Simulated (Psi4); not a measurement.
**TPSS/aug-cc-pVTZ run of HNC (hydrogen isocyanide)**

What is the vertical electron affinity of HNC (hydrogen isocyanide) at TPSS/aug-cc-pVTZ? 

The calculation is run with Psi4 1.11.

3 further runs of the same task are left out: 1 that didn't finish, 2 set aside as unsound or not needed. Runs told in other sessions of the task aren't counted.

**The experiment to reproduce.**

NIST CCCBDB quotes, for the gas: dipole moment 3.05 D.

The runs below are set against these values where they give the same quantity.

## 1. The molecule

HNC has 3 atoms, charge 0, and is taken as a singlet. As SMILES, `[C-]#[NH+]`. The coordinates come from a PBE0-D4/def2-TZVP relaxation.

Bond lengths: C1–N2 1.163 Å, N2–H3 0.997 Å. Angles: C1–N2–H3 180.0°.

## 2. Energy and gradient at TPSS/aug-cc-pVTZ

The input, run.py:

```python
import numpy as np
from ase.calculators.psi4 import Psi4
from ase import Atoms

atoms = Atoms(['C', 'N', 'H'], positions=[
    [-0.623470, 0.883520, -0.241540],
    [0.031410, -0.044070, 0.012200],
    [0.592060, -0.839450, 0.229340],
])
calc = Psi4(atoms=atoms, method='tpss', basis='aug-cc-pVTZ', memory='2200MB', num_threads=1, charge=0, multiplicity=1, label='psi4-calc', reference='rks')
calc.psi4.set_options({'puream': True, 'e_convergence': 1e-09, 'd_convergence': 1e-08, 'scf_type': 'pk', 'dft_radial_points': 99, 'dft_spherical_points': 590})
atoms.calc = calc

forces = atoms.get_forces()
print(f'energy: {atoms.get_potential_energy():.6f} eV')
print('forces / eV A^-1')
print(np.round(forces, 5))
```

Run with:

```bash
$ python run.py
```

psi4-calc.dat:

```text
[...]
  Running in c1 symmetry.
[...]
  Nuclear repulsion =   24.287414571477516
[...]
  Multiplicity = 1
[...]
  Nalpha       = 7
  Nbeta        = 7
[...]
    Number of basis functions: 115
[...]
   @RKS iter   1:   -93.24100862888834   -3.01528e-01   6.23261e-03 DIIS/ADIIS
[...]
   @RKS iter  10:   -93.45046047546002   -2.04636e-12   4.74816e-09 DIIS
[...]
    Orbital Energies [Eh]
    ---------------------
    Doubly Occupied:
       1A    -14.147525     2A    -10.040404     3A     -0.894228
       4A     -0.625264     5A     -0.349283     6A     -0.349283
       7A     -0.286841
[...]
  @RKS Final Energy:   -93.45046047546002
   => Energetics <=
    Nuclear Repulsion Energy =             24.2874145714775160
    One-Electron Energy =                -173.4306337923620163
    Two-Electron Energy =                  68.3173015714322105
    DFT Exchange-Correlation Energy =     -12.6245428260077226
    Empirical Dispersion Energy =           0.0000000000000000
    VV10 Nonlocal Energy =                  0.0000000000000000
    Total Energy =                        -93.4504604754600194
[...]
 Multipole Moments:
 ------------------------------------------------------------------------------------
     Multipole            Electronic (a.u.)      Nuclear  (a.u.)        Total (a.u.)
 ------------------------------------------------------------------------------------
 L = 1.  Multiply by 2.5417464519 to convert [e a0] to [Debye]
 Dipole X            :         -0.0905928            0.7779449            0.6873521
 Dipole Y            :          0.1284887           -1.1030397           -0.9745510
 Dipole Z            :         -0.0350890            0.3013419            0.2662529
 Magnitude           :                                                    1.2219219
[...]
  -Total Gradient:
     Atom            X                  Y                   Z
    ------   -----------------  -----------------  -----------------
       1        0.011340030765    -0.016076404836     0.004392810660
       2       -0.008835896420     0.012540267134    -0.003421790789
       3       -0.002503871717     0.003535747755    -0.000970919390
[...]
```

Standard output:

```text
energy: -2542.916554 eV
forces / eV A^-1
[[-0.58313  0.82668 -0.22589]
 [ 0.45436 -0.64485  0.17596]
 [ 0.12875 -0.18182  0.04993]]
```

Run time: 23 s. Hardware: 1 thread of Intel Xeon 6975P-C (Granite Rapids), shared host; peak memory 0.82 GiB.

## 3. The doublet anion

The input, run.py:

```python
import psi4

psi4.set_memory('2200 MB')
psi4.set_num_threads(1)
psi4.core.set_output_file('run.log', False)

mol = psi4.geometry("""
-1 2
C     -0.623470     0.883520    -0.241540
N      0.031410    -0.044070     0.012200
H      0.592060    -0.839450     0.229340
symmetry c1
no_reorient
no_com
""")

psi4.set_options({
    'basis': 'aug-cc-pVTZ',
    'reference': 'uks',
    'puream': True,
    'e_convergence': 1e-09,
    'd_convergence': 1e-08,
    'scf_type': 'pk',
    'dft_radial_points': 99,
    'dft_spherical_points': 590,
    'maxiter': 100,
})

result, w = psi4.gradient('tpss', return_wfn=True)
psi4.oeprop(w, 'MAYER_INDICES', 'LOWDIN_CHARGES', 'WIBERG_LOWDIN_INDICES')
print('gradient / Eh bohr^-1')
print(result.np.round(6))
print(f'energy = {w.energy():.10f} Eh')
for k, v in sorted(psi4.core.scalar_variables().items()):
    print(f'{k:45s} {v:18.10f}')
```

Run with:

```bash
$ python run.py
```

run.log:

```text
[...]
  Running in c1 symmetry.
[...]
  Nuclear repulsion =   24.287414571477516
[...]
  Multiplicity = 2
[...]
  Nalpha       = 8
  Nbeta        = 7
[...]
    Number of basis functions: 115
[...]
   @UKS iter   1:   -92.86016489793570    7.93161e-02   8.55037e-03 ADIIS/DIIS
[...]
   @UKS iter  16:   -93.43641200319612   -5.08749e-12   5.94110e-09 DIIS
[...]
   @S^2 Observed:                7.505504768E-01
[...]
    Orbital Energies [Eh]
    ---------------------
    Alpha Occupied:
       1A    -14.014377     2A     -9.908903     3A     -0.760723
       4A     -0.485216     5A     -0.217248     6A     -0.217248
       7A     -0.165201     8A      0.063190
    Alpha Virtual:
       9A      0.098516    10A      0.098516    11A      0.127418
      12A      0.142798    13A      0.142798    14A      0.154212
      15A      0.169205    16A      0.188094    17A      0.188094
      18A      0.279396    19A      0.306636    20A      0.333085
      21A      0.333085    22A      0.389008    23A      0.389008
      24A      0.407324    25A      0.446009    26A      0.446009
[...]
  @UKS Final Energy:   -93.43641200319612
   => Energetics <=
    Nuclear Repulsion Energy =             24.2874145714775160
    One-Electron Energy =                -175.2652593629886155
    Two-Electron Energy =                  70.2438315094338748
    DFT Exchange-Correlation Energy =     -12.7023987211188949
    Empirical Dispersion Energy =           0.0000000000000000
    VV10 Nonlocal Energy =                  0.0000000000000000
    Total Energy =                        -93.4364120031961249
  UHF NO Occupations:
  HONO-2 :    6  A 1.9999542
  HONO-1 :    7  A 1.9998229
[...]
 Multipole Moments:
 ------------------------------------------------------------------------------------
     Multipole            Electronic (a.u.)      Nuclear  (a.u.)        Total (a.u.)
 ------------------------------------------------------------------------------------
 L = 1.  Multiply by 2.5417464519 to convert [e a0] to [Debye]
 Dipole X            :          3.8666765           -5.5348000           -1.6681234
 Dipole Y            :         -5.4816933            7.8483727            2.3666795
 Dipole Z            :          1.4978403           -2.1438943           -0.6460540
 Magnitude           :                                                    2.9666805
[...]
  -Total Gradient:
     Atom            X                  Y                   Z
    ------   -----------------  -----------------  -----------------
       1        0.007609536481    -0.010796666777     0.002947090914
       2        0.000421626408    -0.000575624806     0.000164898287
       3       -0.008042184714     0.011387893058    -0.003116260440
[...]
```

Standard output:

```text
gradient / Eh bohr^-1
[[ 0.00761  -0.010797  0.002947]
 [ 0.000422 -0.000576  0.000165]
 [-0.008042  0.011388 -0.003116]]
energy = -93.4364120032 Eh
CURRENT ENERGY                                    -93.4364120032
CURRENT REFERENCE ENERGY                          -93.4364120032
DD SOLVATION ENERGY                                 0.0000000000
DFT FUNCTIONAL TOTAL ENERGY                       -93.4364120032
DFT TOTAL ENERGY                                  -93.4364120032
DFT VV10 ENERGY                                     0.0000000000
DFT XC ENERGY                                     -12.7023987211
GRID ELECTRONS ALPHA                                8.0006154371
GRID ELECTRONS BETA                                 7.0000001436
GRID ELECTRONS TOTAL                               15.0006155808
NUCLEAR REPULSION ENERGY                           24.2874145715
ONE-ELECTRON ENERGY                              -175.2652593630
PCM POLARIZATION ENERGY                             0.0000000000
PE ENERGY                                           0.0000000000
SCF ITERATION ENERGY                              -93.4364120032
SCF ITERATIONS                                     16.0000000000
SCF TOTAL ENERGY                                  -93.4364120032
TWO-ELECTRON ENERGY                                70.2438315094
XC GRID RADIAL POINTS                              99.0000000000
XC GRID SPHERICAL POINTS                          590.0000000000
XC GRID TOTAL POINTS                           171402.0000000000
```

It took 43 s on 1 thread of Intel Xeon 6975P-C (Granite Rapids), shared host; peak memory 0.8 GiB.

## 4. Results

Level: TPSS/aug-cc-pVTZ.

```
                                         quantity         value
                        singlet HNC: total energy  -93.45046 Eh
                       singlet HNC: dipole moment        3.11 D
                         singlet HNC: HOMO energy      -7.81 eV
                         singlet HNC: LUMO energy      -0.69 eV
                       singlet HNC: HOMO–LUMO gap       7.12 eV
            singlet HNC: largest force on an atom    1.037 eV/Å
                      doublet anion: total energy  -93.43641 Eh
doublet anion: HOMO energy (highest over α and β)       1.72 eV
                              doublet anion: ⟨S²⟩         0.751
          doublet anion: largest force on an atom    0.735 eV/Å
vertical electron affinity (to the doublet anion)     -0.382 eV
```

What this shows: The anion lies 0.38 eV (8.8 kcal/mol) above the neutral: the electron isn't bound at this level, and such a value depends on the basis. The largest force (singlet HNC) is 1.04 eV/Å: the shape isn't a stationary point for this species at this level. At TPSS/aug-cc-pVTZ: Experiment gives 3.05 D for the dipole moment (NIST CCCBDB), so the computed value is 0.06 D (1.8 %) too high. With no_com the log's rotational constants are taken about the origin, not the centre of mass, so they aren't the molecule's. The HOMO (doublet anion) lies at positive energy, 1.72 eV, from the functional's self-interaction, a short basis or an electron that isn't bound; only total energies against the neutral tell.
